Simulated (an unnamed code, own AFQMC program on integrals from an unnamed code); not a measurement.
# PH3O4 (singlet): AFQMC on the coupled-cluster ladder, def2-TZVP

How near does AFQMC come to the top of the ladder for PH3O4 (singlet)?

Program: unnamed code, Gaussian basis, and an in-house AFQMC program on its integrals; all values are calculated. Level of theory: def2-TZVP, frozen cores. These are calculated values, not measurements.

Plan: PBE (unrestricted); CCSD(T) on RHF; r2SCAN (unrestricted); CCSD(T) on RHF; PBE0 (unrestricted); B3LYP (unrestricted); CCSD(T) on RHF; wB97M-V (unrestricted); B2PLYP (unrestricted); Phaseless AFQMC, CISD trial on RHF; UHF.

## Step 1: The geometry

The geometry is a PBE0/def2-SVP stationary point (not a proven minimum).

8 atoms, charge 0, spin multiplicity 1.

Atoms are counted from 1 here; the program's logs count them from 0.

Bond lengths: O1–P2 1.476 Å, P2–O3 1.604 Å, P2–O4 1.604 Å, P2–O5 1.604 Å, O3–H6 0.966 Å, O4–H7 0.966 Å, O5–H8 0.966 Å. Angles: O1–P2–O3 116.4°, O1–P2–O4 116.3°, O1–P2–O5 116.3°, O3–P2–O4 101.8°, O3–P2–O5 101.8°, O4–P2–O5 101.9°, P2–O3–H6 110.8°, P2–O4–H7 110.8°, P2–O5–H8 110.7°.

## Step 2: PBE (unrestricted)

Contents of in.yaml:

```yaml
crystal:
  periodic: [false, false, false]
  atoms:
    - {symbol: O, position_ang: [-1.291742, 0.452774, 0.886264]}
    - {symbol: P, position_ang: [-0.122298, 0.042484, 0.084554]}
    - {symbol: O, position_ang: [1.254082, -0.158024, 0.883876]}
    - {symbol: O, position_ang: [0.321195, 1.042911, -1.088654]}
    - {symbol: O, position_ang: [-0.252859, -1.350278, -0.700886]}
    - {symbol: H, position_ang: [1.323984, 0.474742, 1.610010]}
    - {symbol: H, position_ang: [-0.449007, 1.474850, -1.479548]}
    - {symbol: H, position_ang: [-0.783355, -1.979460, -0.195614]}
basis:
  gaussian: {orbitals: def2-TZVP}
magnetization: {spin_polarized: true, initial_magnetization: 0}
hamiltonian: {xc: {name: PBE}}
output: {orbitals: {seedname: orbitals}}
```

Launch:

```bash
$ dft run in.yaml --threads 2 --pin off --events-out ev --progress --plain --max-ram 16640MiB --backend cpu
```

The program printed:

```text
Functional definition: PBE
  name "PBE"
  cite "Perdew, Burke & Ernzerhof, Phys. Rev. Lett. 77, 3865 (1996) doi:10.1103/PhysRevLett.77.3865"
  parent pbe
  parameter kappa = 0.804
  parameter beta = 0.06672455060314922
  exchange = pbe_x(kappa = kappa, mu = beta*pi^2/3)
  correlation = pbe_c(beta = beta)
1006 factors; their error is unknown
mean field evaluation 1: about -17504.0672 eV, gradient 7.5e1 eV
mean field evaluation 2: about -17456.3914 eV, gradient 1.4e2 eV
mean field evaluation 4: about -17520.2384 eV, gradient 1.3e1 eV
mean field evaluation 8: about -17520.7503 eV, gradient 1.2e-1 eV
mean field evaluation 16: about -17520.7393 eV, gradient 4.5e-5 eV
mean field -17520.73927027 eV, -643.8752921987 hartree, gradient 4.5e-5 eV, S^2 0.000000; 0 other end points of the search recorded, 0 dependent functions left out
reference -17520.73930051 eV, -643.8752933101 hartree; 25, 25 occupied and 154, 154 virtual orbitals, 1006 factors
Total energy: -17520.73930051 eV, -643.8752933101 hartree
```

Run time: 3 s. Hardware: 2 threads of AMD EPYC 7R13 (Zen 3), shared host; peak memory 0.7 GiB.

From the report: ⟨S²⟩ of the determinant 0.000 (pure singlet: 0.00).

## Step 3: CCSD(T) on RHF

Changes to in.yaml since step 2:

```diff
@@ -13,4 +13,3 @@
   gaussian: {orbitals: def2-TZVP}
-magnetization: {spin_polarized: true, initial_magnetization: 0}
-hamiltonian: {xc: {name: PBE}}
-output: {orbitals: {seedname: orbitals}}
+magnetization: {spin_polarized: false}
+correlation: {method: ccsd_t, electrons: outside_noble_gas, hamiltonian_folder: ham}
```

Launch:

```bash
$ dft run in.yaml --threads 2 --pin off --events-out ev --progress --plain --max-ram 49920MiB --backend cuda --devices 0, --max-vram 37GiB
```

The program printed:

```text
Functional definition: HF
  name "HF"
  cite "Fock, Z. Phys. 61, 126 (1930) doi:10.1007/BF01340294"
  parent pbe
  exchange = exact_x
  correlation = 0
1189 factors; integrals over basis functions are off by at most 1.3e-3 eV
mean field evaluation 1: about -17469.8790 eV, gradient 5.9e1 eV
mean field evaluation 2: about -17470.2188 eV, gradient 6.0e1 eV
mean field evaluation 4: about -17476.0057 eV, gradient 4.1e0 eV
mean field evaluation 8: about -17476.0750 eV, gradient 6.2e-1 eV
mean field evaluation 16: about -17469.8779 eV, gradient 5.9e1 eV
mean field -17476.07579437 eV, -642.2339397334 hartree, gradient 2.6e-6 eV, S^2 0.000000; 0 other end points of the search recorded, 0 dependent functions left out
9 core orbitals not correlated: weight in the atoms' cores, before any rotation towards them, 1.000 or more for the frozen orbitals, at most 0.000 for the correlated occupied ones
reference -17476.07579437 eV, -642.2339397334 hartree; 16, 16 occupied and 154, 154 virtual orbitals, 1189 factors
second order -29.72627973 eV of doubles, -0.00000000 eV of singles
cycle   1  -29.11378743 eV  change    6.1e-1 eV  update   1.1e-1
cycle   2  -29.76103448 eV  change   -6.5e-1 eV  update   3.3e-2
cycle   3  -29.91166236 eV  change   -1.5e-1 eV  update   1.6e-2
cycle   4  -29.89264483 eV  change    1.9e-2 eV  update   3.6e-3
cycle   5  -29.88993051 eV  change    2.7e-3 eV  update   1.5e-3
cycle   6  -29.89099580 eV  change   -1.1e-3 eV  update   4.4e-4
cycle   7  -29.89069745 eV  change    3.0e-4 eV  update   1.4e-4
cycle   8  -29.89062563 eV  change    7.2e-5 eV  update   3.6e-5
cycle   9  -29.89063483 eV  change   -9.2e-6 eV  update   1.3e-5
perturbative correction -1.11863351 eV, -0.0411090233 hartree
Total energy: -17507.08506271 eV, -643.3735093261 hartree
```

It took 6 s on 1 × NVIDIA H100 80GB HBM3 with 2 threads of AMD EPYC 7R13 (Zen 3), shared host; peak host memory 0.78 GiB.

From the report: correlation -31.0093 eV; T1 0.013; largest double amplitude 0.02.

This run also writes the integrals to the folder ham.

## Step 4: r2SCAN (unrestricted)

Changes to in.yaml since step 3:

```diff
@@ -13,3 +13,3 @@
   gaussian: {orbitals: def2-TZVP}
-magnetization: {spin_polarized: false}
-correlation: {method: ccsd_t, electrons: outside_noble_gas, hamiltonian_folder: ham}
+magnetization: {spin_polarized: true, initial_magnetization: 0}
+hamiltonian: {xc: {name: r2SCAN}}
```

Launch:

```bash
$ dft run in.yaml --threads 2 --pin off --events-out ev --progress --plain --max-ram 16640MiB --backend cpu
```

The program printed:

```text
Functional definition: r2SCAN
  name "r2SCAN"
  cite "Furness, Kaplan, Ning, Perdew & Sun, J. Phys. Chem. Lett. 11, 8208 (2020) doi:10.1021/acs.jpclett.0c02405"
  cite "Furness, Kaplan, Ning, Perdew & Sun, J. Phys. Chem. Lett. 11, 9248 (2020) doi:10.1021/acs.jpclett.0c03077"
  parent r2scan
  parameter k0 = 0.174
  parameter k1 = 0.065
  parameter a1 = 4.9479
  exchange = r2scan_x(k0 = k0, k1 = k1, a1 = a1)
  correlation = r2scan_c
1006 factors; their error is unknown
mean field evaluation 1: about -17514.9704 eV, gradient 6.9e1 eV
mean field evaluation 2: about -17487.4544 eV, gradient 1.1e2 eV
mean field evaluation 4: about -17528.8775 eV, gradient 7.6e0 eV
mean field evaluation 8: about -17529.0529 eV, gradient 2.5e-1 eV
mean field evaluation 16: about -17529.0530 eV, gradient 2.1e-5 eV
mean field -17529.05304749 eV, -644.1808178763 hartree, gradient 1.2e-5 eV, S^2 0.000000; 0 other end points of the search recorded, 0 dependent functions left out
reference -17529.05305634 eV, -644.1808182017 hartree; 25, 25 occupied and 154, 154 virtual orbitals, 1006 factors
Total energy: -17529.05305634 eV, -644.1808182017 hartree
```

Run time: 5.5 s. Hardware: 2 threads of AMD EPYC 7R13 (Zen 3), shared host; peak memory 0.7 GiB.

From the report: ⟨S²⟩ of the determinant 0.000 (pure singlet: 0.00).

## Step 5: CCSD(T) on RHF

Changes to in.yaml since step 4:

```diff
@@ -12,4 +12,4 @@
 basis:
-  gaussian: {orbitals: def2-TZVP}
-magnetization: {spin_polarized: true, initial_magnetization: 0}
-hamiltonian: {xc: {name: r2SCAN}}
+  gaussian: {orbitals: def2-TZVPP}
+magnetization: {spin_polarized: false}
+correlation: {method: ccsd_t, electrons: outside_noble_gas}
```

Launch:

```bash
$ dft run in.yaml --threads 2 --pin off --events-out ev --progress --plain --max-ram 49920MiB --backend cuda --devices 0, --max-vram 37GiB
```

The program printed:

```text
Functional definition: HF
  name "HF"
  cite "Fock, Z. Phys. 61, 126 (1930) doi:10.1007/BF01340294"
  parent pbe
  exchange = exact_x
  correlation = 0
1306 factors; integrals over basis functions are off by at most 7.6e-4 eV
mean field evaluation 1: about -17469.8268 eV, gradient 6.0e1 eV
mean field evaluation 2: about -17470.2527 eV, gradient 6.1e1 eV
mean field evaluation 4: about -17476.1261 eV, gradient 4.1e0 eV
mean field evaluation 8: about -17476.2074 eV, gradient 7.4e-1 eV
mean field evaluation 16: about -17469.8257 eV, gradient 6.0e1 eV
mean field -17476.20850401 eV, -642.2388167228 hartree, gradient 4.0e-6 eV, S^2 0.000000; 0 other end points of the search recorded, 0 dependent functions left out
9 core orbitals not correlated: weight in the atoms' cores, before any rotation towards them, 1.000 or more for the frozen orbitals, at most 0.000 for the correlated occupied ones
reference -17476.20850401 eV, -642.2388167228 hartree; 16, 16 occupied and 183, 183 virtual orbitals, 1306 factors
second order -30.04441282 eV of doubles, -0.00000000 eV of singles
cycle   1  -29.39481810 eV  change    6.5e-1 eV  update   1.2e-1
cycle   2  -30.04959544 eV  change   -6.5e-1 eV  update   3.3e-2
cycle   3  -30.20157592 eV  change   -1.5e-1 eV  update   1.6e-2
cycle   4  -30.18187059 eV  change    2.0e-2 eV  update   3.6e-3
cycle   5  -30.17893983 eV  change    2.9e-3 eV  update   1.5e-3
cycle   6  -30.18008953 eV  change   -1.1e-3 eV  update   4.5e-4
cycle   7  -30.17982214 eV  change    2.7e-4 eV  update   1.4e-4
cycle   8  -30.17974038 eV  change    8.2e-5 eV  update   3.8e-5
cycle   9  -30.17974929 eV  change   -8.9e-6 eV  update   1.4e-5
perturbative correction -1.14761257 eV, -0.0421739839 hartree
Total energy: -17507.53586587 eV, -643.3900760366 hartree
```

Run time: 5.5 s. Hardware: 1 × NVIDIA H100 80GB HBM3 with 2 threads of AMD EPYC 7R13 (Zen 3), shared host; peak host memory 0.79 GiB.

From the report: correlation -31.3274 eV; T1 0.013; largest double amplitude 0.02.

## Step 6: PBE0 (unrestricted)

Changes to in.yaml since step 5:

```diff
@@ -12,4 +12,5 @@
 basis:
-  gaussian: {orbitals: def2-TZVPP}
-magnetization: {spin_polarized: false}
-correlation: {method: ccsd_t, electrons: outside_noble_gas}
+  gaussian: {orbitals: def2-TZVP}
+magnetization: {spin_polarized: true, initial_magnetization: 0}
+hamiltonian: {xc: {name: PBE0}}
+output: {orbitals: {seedname: orbitals}}
```

Launch:

```bash
$ dft run in.yaml --threads 2 --pin off --events-out ev --progress --plain --max-ram 16640MiB --backend cpu
```

The program printed:

```text
Functional definition: PBE0
  name "PBE0"
  cite "Adamo & Barone, J. Chem. Phys. 110, 6158 (1999) doi:10.1063/1.478522"
  cite "Perdew, Burke & Ernzerhof, Phys. Rev. Lett. 77, 3865 (1996) doi:10.1103/PhysRevLett.77.3865"
  parent pbe
  parameter a = 0.25
  parameter kappa = 0.804
  parameter beta = 0.06672455060314922
  exchange = (1 - a)*pbe_x(kappa = kappa, mu = beta*pi^2/3) + a*exact_x
  correlation = pbe_c(beta = beta)
1018 factors; their error is unknown
mean field evaluation 1: about -17509.9484 eV, gradient 6.2e1 eV
mean field evaluation 2: about -17496.2772 eV, gradient 8.8e1 eV
mean field evaluation 4: about -17521.3119 eV, gradient 4.0e0 eV
mean field evaluation 8: about -17521.3616 eV, gradient 2.1e-2 eV
mean field evaluation 16: about -17521.3892 eV, gradient 2.8e-5 eV
mean field -17521.38915877 eV, -643.8991751606 hartree, gradient 2.8e-5 eV, S^2 0.000000; 0 other end points of the search recorded, 0 dependent functions left out
reference -17521.38918104 eV, -643.8991759791 hartree; 25, 25 occupied and 154, 154 virtual orbitals, 1018 factors
Total energy: -17521.38918104 eV, -643.8991759791 hartree
```

It took 3.9 s on 2 threads of AMD EPYC 7R13 (Zen 3), shared host; peak memory 0.7 GiB.

From the report: ⟨S²⟩ of the determinant 0.000 (pure singlet: 0.00).

## Step 7: B3LYP (unrestricted)

Changes to in.yaml since step 6:

```diff
@@ -14,3 +14,2 @@
 magnetization: {spin_polarized: true, initial_magnetization: 0}
-hamiltonian: {xc: {name: PBE0}}
-output: {orbitals: {seedname: orbitals}}
+hamiltonian: {xc: {name: B3LYP}}
```

The command is unchanged.

The program printed:

```text
Functional definition: B3LYP
  name "B3LYP"
  cite "Stephens, Devlin, Chabalowski & Frisch, J. Phys. Chem. 98, 11623 (1994) doi:10.1021/j100096a001"
  cite "Becke, Phys. Rev. A 38, 3098 (1988) doi:10.1103/PhysRevA.38.3098"
  cite "Lee, Yang & Parr, Phys. Rev. B 37, 785 (1988) doi:10.1103/PhysRevB.37.785"
  cite "Vosko, Wilk & Nusair, Can. J. Phys. 58, 1200 (1980) doi:10.1139/p80-159"
  parameter a0 = 0.2
  parameter ax = 0.72
  parameter ac = 0.81
  exchange = (1 - a0 - ax)*slater_x + ax*b88_x + a0*exact_x
  correlation = (1 - ac)*vwn_rpa_c + ac*lyp_c
1018 factors; their error is unknown
mean field evaluation 1: about -17519.9220 eV, gradient 6.9e1 eV
mean field evaluation 2: about -17497.7645 eV, gradient 1.1e2 eV
mean field evaluation 4: about -17533.7655 eV, gradient 6.1e0 eV
mean field evaluation 8: about -17533.8790 eV, gradient 2.9e-2 eV
mean field evaluation 16: about -17533.8987 eV, gradient 3.2e-5 eV
mean field -17533.89872790 eV, -644.3588933470 hartree, gradient 3.2e-5 eV, S^2 0.000000; 0 other end points of the search recorded, 0 dependent functions left out
reference -17533.89893938 eV, -644.3589011185 hartree; 25, 25 occupied and 154, 154 virtual orbitals, 1018 factors
Total energy: -17533.89893938 eV, -644.3589011185 hartree
```

It took 4.3 s on 2 threads of AMD EPYC 7R13 (Zen 3), shared host; peak memory 0.7 GiB.

From the report: ⟨S²⟩ of the determinant 0.000 (pure singlet: 0.00).

(Part 1 of 2 ends here.)
